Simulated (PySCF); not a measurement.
# U-wB97X-V/STO-3G run of AlHClO (SMILES [O][AlH][Cl])

Aim: the vertical doublet–quartet gap of AlHClO at U-wB97X-V/STO-3G, from 2 runs. Input form: a Python script.

The calculation is run with PySCF 2.14.0.

11 further runs of the same task are left out: 4 that didn't finish, 7 set aside as unsound or not needed.

## Step 1: The structure to begin with

The species is AlHClO (4 atoms), meant as a doublet with charge 0. SMILES: `[O][AlH][Cl]`. Geometry: relaxed at PBE0-D4/def2-TZVP.

Bond lengths: O1–Al2 1.729 Å, Al2–Cl3 2.081 Å, Al2–H4 1.566 Å. Angles: O1–Al2–Cl3 116.2°, O1–Al2–H4 118.8°, Cl3–Al2–H4 125.0°.

## Step 2: The energy at U-wB97X-V/STO-3G

File calc.py:

```python
# [O][AlH][Cl]
from pyscf import gto, dft

mol = gto.M(
    atom='O 0.290600 -1.035900 1.350600; Al 0.118400 0.049000 0.015600; Cl -1.573200 -0.210600 -1.168800; H 1.219700 1.137300 -0.217800',
    basis='sto-3g',
    verbose=4,
    charge=0,
    max_memory=1860,
    spin=1,
)

ks = dft.UKS(mol, xc='wb97x-v')
ks.conv_tol = 1e-10
ks.nlcgrids.level = 1
ks.grids.level = 5
ks.kernel()
if not ks.converged:
    ks = ks.newton().run(ks.mo_coeff, ks.mo_occ)

energy = ks.e_tot
print('Final energy', energy)
```

Started as:

```console
OMP_NUM_THREADS=1 python calc.py
```

Log:

```text
PySCF version 2.14.0

[INPUT] num. atoms = 4
[INPUT] num. electrons = 39
[INPUT] charge = 0
[INPUT] spin (= nelec alpha-beta = 2S) = 1
[INPUT] symmetry False subgroup None
[INPUT] Mole.unit = angstrom
[INPUT] Symbol           X                Y                Z      unit          X                Y                Z       unit  Magmom
[INPUT]  1 O      0.290600000000  -1.035900000000   1.350600000000 AA    0.549154411799  -1.957567292437   2.552264103838 Bohr   0.0
[INPUT]  2 Al     0.118400000000   0.049000000000   0.015600000000 AA    0.223743573149   0.092596580104   0.029479727543 Bohr   0.0
[INPUT]  3 Cl    -1.573200000000  -0.210600000000  -1.168800000000 AA   -2.972917139166  -0.397976321833  -2.208711894392 Bohr   0.0
[INPUT]  4 H      1.219700000000   1.137300000000  -0.217800000000 AA    2.304898954132   2.149185521468  -0.411582349930 Bohr   0.0

nuclear repulsion = 118.890581295633
number of shells = 14
number of NR pGTOs = 72
number of NR cGTOs = 24
basis = sto-3g
ecp = {}

******** <class 'pyscf.dft.uks.UKS'> ********
method = UKS
initial guess = minao
damping factor = 0
level_shift factor = 0
DIIS = <class 'pyscf.scf.diis.CDIIS'>
diis_start_cycle = 1
diis_space = 8
diis_damp = 0
SCF conv_tol = 1e-10
SCF conv_tol_grad = None
SCF max_cycles = 50
direct_scf = True
direct_scf_tol = 1e-13
number electrons alpha = 20  beta = 19
XC library pyscf.dft.libxc version 7.0.0
    S. Lehtola, C. Steigemann, M. J.T. Oliveira, and M. A.L. Marques.,  SoftwareX 7, 1–5 (2018)
XC functionals = wb97x-v
    N. Mardirossian and M. Head-Gordon.,  Phys. Chem. Chem. Phys. 16, 9904-9924 (2014)
radial grids:
    Treutler-Ahlrichs [JCP 102, 346 (1995); DOI:10.1063/1.469408] (M4) radial grids

becke partition: Becke, JCP 88, 2547 (1988); DOI:10.1063/1.454033
pruning grids: <function nwchem_prune>
grids dens level: 5
symmetrized grids: False
atomic radii adjust function: <function treutler_atomic_radii_adjust>
** Following is NLC and NLC Grids **
NLC functional = wb97x-v
radial grids:
    Treutler-Ahlrichs [JCP 102, 346 (1995); DOI:10.1063/1.469408] (M4) radial grids

becke partition: Becke, JCP 88, 2547 (1988); DOI:10.1063/1.454033
pruning grids: <function nwchem_prune>
grids dens level: 1
symmetrized grids: False
atomic radii adjust function: <function treutler_atomic_radii_adjust>
small_rho_cutoff = 0
Set gradient conv threshold to 1e-05
tot grids = 152616
tot grids = 20320
init E= -768.761336632201
[... the frontier-level lines of each cycle are left out ...]


cycle= 1 E= -769.058373423618  delta_E= -0.297  |g|= 0.536  |ddm|= 1.73
cycle= 2 E= -768.423735882904  delta_E= 0.635  |g|= 1.25  |ddm|= 2.19
cycle= 3 E= -769.378023881888  delta_E= -0.954  |g|= 0.141  |ddm|= 1.42
cycle= 4 E= -769.40436908005  delta_E= -0.0263  |g|= 0.0366  |ddm|= 0.298
cycle= 5 E= -769.409183192231  delta_E= -0.00481  |g|= 0.0191  |ddm|= 0.142
cycle= 6 E= -769.41120863909  delta_E= -0.00203  |g|= 0.0114  |ddm|= 0.101
cycle= 7 E= -769.41233459292  delta_E= -0.00113  |g|= 0.00538  |ddm|= 0.109
cycle= 8 E= -769.412528515423  delta_E= -0.000194  |g|= 0.00168  |ddm|= 0.051
cycle= 9 E= -769.412540882324  delta_E= -1.24e-05  |g|= 0.000571  |ddm|= 0.0116
cycle= 10 E= -769.412542123978  delta_E= -1.24e-06  |g|= 0.000191  |ddm|= 0.00403
cycle= 11 E= -769.412542191341  delta_E= -6.74e-08  |g|= 5.22e-05  |ddm|= 0.000823
cycle= 12 E= -769.412542195924  delta_E= -4.58e-09  |g|= 8.72e-06  |ddm|= 0.000202
cycle= 13 E= -769.412542196116  delta_E= -1.93e-10  |g|= 2.02e-06  |ddm|= 4.42e-05
cycle= 14 E= -769.412542196124  delta_E= -7.62e-12  |g|= 3.91e-07  |ddm|= 7.99e-06
Extra cycle  E= -769.412542196124  delta_E= -4.55e-13  |g|= 1.87e-07  |ddm|= 1.16e-06
converged SCF energy = -769.412542196124  <S^2> = 0.75354616  2S+1 = 2.003543
Final energy -769.4125421961245
```

It took 30 s on 1 thread of Intel Xeon Platinum 8375C at 2.90GHz (Ice Lake), shared host; peak memory 0.22 GiB.

## Step 3: The quartet at the same level

File input.py:

```python
from pyscf import gto, dft

mol = gto.Mole()
mol.atom = '''
O        0.290600      -1.035900       1.350600
Al       0.118400       0.049000       0.015600
Cl      -1.573200      -0.210600      -1.168800
H        1.219700       1.137300      -0.217800
'''
mol.max_memory = 1860
mol.verbose = 4
mol.basis = 'sto-3g'
mol.spin = 3
mol.build()

mf = dft.UKS(mol)
mf.xc = 'wb97x-v'
mf.nlcgrids.level = 1
mf.conv_tol = 1e-10
mf.grids.level = 5
mf.kernel()
if not mf.converged:
    mf = mf.newton().run(mf.mo_coeff, mf.mo_occ)

energy = mf.e_tot
print('Final energy', energy)
```

Started as:

```console
OMP_NUM_THREADS=1 python input.py
```

Log:

```text
PySCF version 2.14.0

[INPUT] num. atoms = 4
[INPUT] num. electrons = 39
[INPUT] charge = 0
[INPUT] spin (= nelec alpha-beta = 2S) = 3
[INPUT] symmetry False subgroup None
[INPUT] Mole.unit = angstrom
[INPUT] Symbol           X                Y                Z      unit          X                Y                Z       unit  Magmom
[INPUT]  1 O      0.290600000000  -1.035900000000   1.350600000000 AA    0.549154411799  -1.957567292437   2.552264103838 Bohr   0.0
[INPUT]  2 Al     0.118400000000   0.049000000000   0.015600000000 AA    0.223743573149   0.092596580104   0.029479727543 Bohr   0.0
[INPUT]  3 Cl    -1.573200000000  -0.210600000000  -1.168800000000 AA   -2.972917139166  -0.397976321833  -2.208711894392 Bohr   0.0
[INPUT]  4 H      1.219700000000   1.137300000000  -0.217800000000 AA    2.304898954132   2.149185521468  -0.411582349930 Bohr   0.0

nuclear repulsion = 118.890581295633
number of shells = 14
number of NR pGTOs = 72
number of NR cGTOs = 24
basis = sto-3g
ecp = {}

******** <class 'pyscf.dft.uks.UKS'> ********
method = UKS
initial guess = minao
damping factor = 0
level_shift factor = 0
DIIS = <class 'pyscf.scf.diis.CDIIS'>
diis_start_cycle = 1
diis_space = 8
diis_damp = 0
SCF conv_tol = 1e-10
SCF conv_tol_grad = None
SCF max_cycles = 50
direct_scf = True
direct_scf_tol = 1e-13
number electrons alpha = 21  beta = 18
XC library pyscf.dft.libxc version 7.0.0
    S. Lehtola, C. Steigemann, M. J.T. Oliveira, and M. A.L. Marques.,  SoftwareX 7, 1–5 (2018)
XC functionals = wb97x-v
    N. Mardirossian and M. Head-Gordon.,  Phys. Chem. Chem. Phys. 16, 9904-9924 (2014)
radial grids:
    Treutler-Ahlrichs [JCP 102, 346 (1995); DOI:10.1063/1.469408] (M4) radial grids

[... 23 lines left out ...]
[... the frontier-level lines of each cycle are left out ...]
[... 5 lines left out ...]
[... 5 lines left out ...]
[... 5 lines left out ...]
[... 5 lines left out ...]
[... 5 lines left out ...]
[... 5 lines left out ...]
[... 5 lines left out ...]
[... 5 lines left out ...]
[... 5 lines left out ...]
[... 5 lines left out ...]
[... 5 lines left out ...]
[... 5 lines left out ...]
[... 5 lines left out ...]

cycle= 14 E= -769.116599135658  delta_E= -9.02e-09  |g|= 1.55e-05  |ddm|= 0.00041


cycle= 15 E= -769.116599137515  delta_E= -1.86e-09  |g|= 1.25e-05  |ddm|= 0.000183


cycle= 16 E= -769.116599138884  delta_E= -1.37e-09  |g|= 1.27e-05  |ddm|= 0.000145


cycle= 17 E= -769.116599137118  delta_E= 1.77e-09  |g|= 1.22e-05  |ddm|= 0.000191


cycle= 18 E= -769.116599123861  delta_E= 1.33e-08  |g|= 6.87e-06  |ddm|= 0.00197


cycle= 19 E= -769.116599119846  delta_E= 4.02e-09  |g|= 3.29e-06  |ddm|= 0.00143


cycle= 20 E= -769.116599119706  delta_E= 1.4e-10  |g|= 1.92e-06  |ddm|= 0.000332


cycle= 21 E= -769.116599119757  delta_E= -5.09e-11  |g|= 3.52e-07  |ddm|= 0.000155


Extra cycle  E= -769.116599119757  delta_E= -3.41e-13  |g|= 2.51e-07  |ddm|= 1.61e-06
converged SCF energy = -769.116599119757  <S^2> = 3.7596594  2S+1 = 4.0048268
Final energy -769.1165991197573
```

It took 42 s on 1 thread of Intel Xeon Platinum 8375C at 2.90GHz (Ice Lake), shared host; peak memory 0.23 GiB.

## Step 4: Results

At U-wB97X-V/STO-3G:

```
                                        quantity          value
                           doublet: total energy  -769.41254 Eh
                          doublet: dipole moment         2.47 D
     doublet: HOMO energy (highest over α and β)       -7.21 eV
      doublet: LUMO energy (lowest over α and β)        3.14 eV
                                   doublet: ⟨S²⟩          0.754
                           quartet: total energy  -769.11660 Eh
                          quartet: dipole moment         4.78 D
     quartet: HOMO energy (highest over α and β)        0.35 eV
                                   quartet: ⟨S²⟩          3.760
vertical energy of the quartet above the doublet       8.053 eV
```

**Reading.** At this shape the quartet lies 8.05 eV (777 kJ/mol) above the doublet. In a minimal basis such a difference can be off by several eV, whatever the method.
